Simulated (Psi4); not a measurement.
**C2H8Si (dimethylsilane) at B3LYP/def2-SVP**

What is the vertical ionisation energy of C2H8Si (dimethylsilane) at B3LYP/def2-SVP? 

The results are computed with Psi4 1.11.

1 further run of the same task is left out (set aside as unsound or not needed).

**Experimental background.**

From NIST CCCBDB, for the gas: dipole moment 0.75 D.

The runs below are set against these values where they give the same quantity.

**1. The molecule**

The species is C2H8Si (11 atoms), meant as a singlet with charge 0. SMILES: `C[SiH2]C`. Geometry: relaxed at PBE0-D4/def2-TZVP.

Bond lengths: C1–Si2 1.872 Å, Si2–C3 1.872 Å, C1–H4 1.092 Å, C1–H5 1.093 Å, C1–H6 1.093 Å, Si2–H7 1.491 Å, Si2–H8 1.491 Å, C3–H9 1.093 Å, C3–H10 1.092 Å, C3–H11 1.093 Å. Some angles: C1–Si2–C3 111.5°, C1–Si2–H7 109.5°, C1–Si2–H8 109.5°, C3–Si2–H7 109.5°, C3–Si2–H8 109.5°, Si2–C1–H4 111.0°, Si2–C1–H5 110.9°, Si2–C1–H6 110.9°, Si2–C3–H9 110.9°, Si2–C3–H10 111.0°.

**2. Energy and gradient at B3LYP/def2-SVP**

Contents of input.json:

```json
{
 "schema_name": "qcschema_input",
 "schema_version": 1,
 "molecule": {
  "schema_name": "qcschema_molecule",
  "schema_version": 2,
  "symbols": ["C", "Si", "C", "H", "H", "H", "H", "H", "H", "H", "H"],
  "geometry": [-1.98459038, 1.82774311, -1.24948691, -0.58430332, -1.2343691, -0.16554001, 2.5447052, -0.74133956, 1.40916877, -3.80930992, 1.52482001, -2.16581511, -0.74020572, 2.76769288, -2.60366465, -2.27693101, 3.1084105, 0.34411913, -0.26437268, -2.9559096, -2.37368499, -2.352898, -2.49311568, 1.63140056, 3.88943431, 0.1421074, 0.11413946, 3.34972853, -2.53601246, 2.03599093, 2.35233108, 0.48225811, 3.06192324],
  "molecular_charge": 0,
  "molecular_multiplicity": 1,
  "fix_symmetry": "c1"
 },
 "driver": "gradient",
 "model": {
  "method": "b3lyp",
  "basis": "def2-SVP"
 },
 "keywords": {
  "puream": true,
  "e_convergence": 1e-09,
  "d_convergence": 1e-08,
  "scf_type": "pk",
  "dft_radial_points": 99,
  "dft_spherical_points": 590,
  "scf_properties": ["MULLIKEN_CHARGES", "QUADRUPOLE", "LOWDIN_CHARGES"]
 }
}
```

Started as:

```bash
$ psi4 --qcschema input.json -n 1 --memory 1600MB
```

stdout:

```text
[...]
  Running in c1 symmetry.
[...]
  Nuclear repulsion =  114.158504277764436
[...]
  Multiplicity = 1
[...]
  Nalpha       = 17
  Nbeta        = 17
[...]
    Number of basis functions: 86
[...]
   @RKS iter   1:  -369.99523342620176   -2.00735e-01   1.01693e-02 DIIS/ADIIS
[...]
   @RKS iter  10:  -370.40606509354762   -3.58114e-12   7.68143e-09 DIIS
[...]
  @RKS Final Energy:  -370.40606509354762
   => Energetics <=
    Nuclear Repulsion Energy =            114.1585042777644361
    One-Electron Energy =                -734.9789861631857093
    Two-Electron Energy =                 278.4846857412752570
    DFT Exchange-Correlation Energy =     -28.0702689494016404
    Empirical Dispersion Energy =           0.0000000000000000
    VV10 Nonlocal Energy =                  0.0000000000000000
    Total Energy =                       -370.4060650935476247
[...]
 Multipole Moments:
 ------------------------------------------------------------------------------------
     Multipole            Electronic (a.u.)      Nuclear  (a.u.)        Total (a.u.)
 ------------------------------------------------------------------------------------
 L = 1.  Multiply by 2.5417464519 to convert [e a0] to [Debye]
 Dipole X            :         -0.5597134            0.6948138            0.1351004
 Dipole Y            :         -1.1498709            1.4281526            0.2782817
 Dipole Z            :         -0.1588230            0.1971487            0.0383257
 Magnitude           :                                                    0.3117077
 L = 2.  Multiply by 1.3450342976 to convert [e a0^2] to [Debye ang]
 Quadrupole XX       :       -145.9881707          124.3677831          -21.6203876
 Quadrupole XY       :         39.1212212          -39.5246781           -0.4034569
[...]
  -Total Gradient:
     Atom            X                  Y                   Z
    ------   -----------------  -----------------  -----------------
       1       -0.000353150282     0.000902895370    -0.000233202138
       2        0.001969975301     0.004139473937     0.000565479042
       3        0.000850067562     0.000241992076     0.000423236740
       4        0.005646996842     0.000636074632     0.002866945792
       5       -0.003542882673    -0.003073450121     0.004145799483
       6        0.001042785148    -0.004121053680    -0.004668350310
       7       -0.000190353886     0.001276886838     0.001568762687
       8        0.001293707823     0.000960328317    -0.001269223530
       9       -0.004299693619    -0.002637734067     0.003695009034
      10       -0.002690511354     0.005321467626    -0.002019010426
      11        0.000270581509    -0.003651961052    -0.005076151560
[...]
```

Run time: 15 s. Hardware: 1 thread of Intel Xeon 6975P-C (Granite Rapids), shared host; peak memory 0.98 GiB.

**3. The doublet cation**

Contents of c2h8si.xyz:

```xyz
11
C2H8Si
C     -1.050200     0.967200    -0.661200
Si    -0.309200    -0.653200    -0.087600
C      1.346600    -0.392300     0.745700
H     -2.015800     0.806900    -1.146100
H     -0.391700     1.464600    -1.377800
H     -1.204900     1.644900     0.182100
H     -0.139900    -1.564200    -1.256100
H     -1.245100    -1.319300     0.863300
H      2.058200     0.075200     0.060400
H      1.772600    -1.342000     1.077400
H      1.244800     0.255200     1.620300
```

Contents of run_ase.py:

```python
import numpy as np
from ase.calculators.psi4 import Psi4
from ase.io import read

a = read('c2h8si.xyz')
calc = Psi4(atoms=a, method='b3lyp', basis='def2-SVP', memory='1600MB', num_threads=1, charge=1, multiplicity=2, label='psi4-calc', reference='uks')
calc.psi4.set_options({'puream': True, 'e_convergence': 1e-09, 'd_convergence': 1e-08, 'scf_type': 'pk', 'dft_radial_points': 99, 'dft_spherical_points': 590, 'maxiter': 200})
a.calc = calc

forces = a.get_forces()
print(f'energy: {a.get_potential_energy():.6f} eV')
print('forces / eV A^-1')
print(np.round(forces, 5))
```

Started as:

```bash
$ python run_ase.py
```

psi4-calc.dat:

```text
[...]
  Running in c1 symmetry.
[...]
  Nuclear repulsion =  114.158504220796615
[...]
  Multiplicity = 2
[...]
  Nalpha       = 17
  Nbeta        = 16
[...]
    Number of basis functions: 86
[...]
   @UKS iter   1:  -369.59351327704627    2.00985e-01   9.98551e-03 ADIIS/DIIS
[...]
   @UKS iter  22:  -370.00319062054507   -5.17275e-12   3.51637e-09 DIIS
[...]
   @S^2 Observed:                7.560806771E-01
[...]
  @UKS Final Energy:  -370.00319062054507
   => Energetics <=
    Nuclear Repulsion Energy =            114.1585042207966154
    One-Electron Energy =                -726.4111183155084746
    Two-Electron Energy =                 270.0545183303338490
    DFT Exchange-Correlation Energy =     -27.8050948561670950
    Empirical Dispersion Energy =           0.0000000000000000
    VV10 Nonlocal Energy =                  0.0000000000000000
    Total Energy =                       -370.0031906205450696
[...]
 Multipole Moments:
 ------------------------------------------------------------------------------------
     Multipole            Electronic (a.u.)      Nuclear  (a.u.)        Total (a.u.)
 ------------------------------------------------------------------------------------
 L = 1.  Multiply by 2.5417464519 to convert [e a0] to [Debye]
 Dipole X            :         -0.4297904            0.6948138            0.2650234
 Dipole Y            :         -0.8850596            1.4281526            0.5430930
 Dipole Z            :         -0.1217179            0.1971487            0.0754307
 Magnitude           :                                                    0.6089968
[...]
  -Total Gradient:
     Atom            X                  Y                   Z
    ------   -----------------  -----------------  -----------------
       1       -0.007495186351    -0.064680695677     0.003626881740
       2        0.036312297832     0.074557055235     0.010338838541
       3       -0.045200832158    -0.043303234554    -0.018566584324
       4        0.010239688852     0.026372694660     0.002287152236
       5       -0.008824085153     0.001292638525     0.003066892481
       6       -0.002472025387    -0.000145854165    -0.009141275765
       7       -0.001653294632    -0.004473504247    -0.001524933044
       8       -0.002604200858    -0.004248845300     0.000294746955
       9        0.000509355288    -0.003988988851     0.008551160751
      10        0.014327538245     0.024010404244     0.004698615332
      11        0.006858335870    -0.005396607005    -0.003632180514
[...]
```

The script printed:

```text
energy: -10068.299650 eV
forces / eV A^-1
[[ 0.38542  3.32602 -0.1865 ]
 [-1.86725 -3.83388 -0.53164]
 [ 2.32432  2.22674  0.95473]
 [-0.52655 -1.35614 -0.11761]
 [ 0.45375 -0.06647 -0.15771]
 [ 0.12712  0.0075   0.47006]
 [ 0.08502  0.23004  0.07842]
 [ 0.13391  0.21848 -0.01516]
 [-0.02619  0.20512 -0.43972]
 [-0.73675 -1.23466 -0.24161]
 [-0.35267  0.2775   0.18677]]
```

Run time: 38 s. Hardware: 1 thread of Intel Xeon 6975P-C (Granite Rapids), shared host; peak memory 0.99 GiB.

**4. Outcome**

Level: B3LYP/def2-SVP.

| quantity | value |
| --- | --- |
| singlet C2H8Si: total energy | -370.40607 Eh |
| singlet C2H8Si: dipole moment | 0.79 D |
| singlet C2H8Si: HOMO energy | -8.56 eV |
| singlet C2H8Si: LUMO energy | 1.34 eV |
| singlet C2H8Si: HOMO–LUMO gap | 9.89 eV |
| singlet C2H8Si: largest force on an atom | 0.327 eV/Å |
| doublet cation: total energy | -370.00319 Eh |
| doublet cation: HOMO energy (highest over α and β) | -14.56 eV |
| doublet cation: LUMO energy (lowest over α and β) | -13.37 eV |
| doublet cation: ⟨S²⟩ | 0.756 |
| doublet cation: largest force on an atom | 4.297 eV/Å |
| vertical ionisation energy (to the doublet cation) | 10.963 eV |

What this shows: The vertical ionisation energy comes to 10.96 eV (1058 kJ/mol). The largest force (singlet C2H8Si) is 0.33 eV/Å: the shape isn't a stationary point for this species at this level. The negative HOMO energy of the first species, 8.56 eV, lies 2.41 eV below that difference. At B3LYP/def2-SVP: The measured dipole moment is 0.75 D (NIST CCCBDB); the computed value is 0.04 D (6 %) too high.
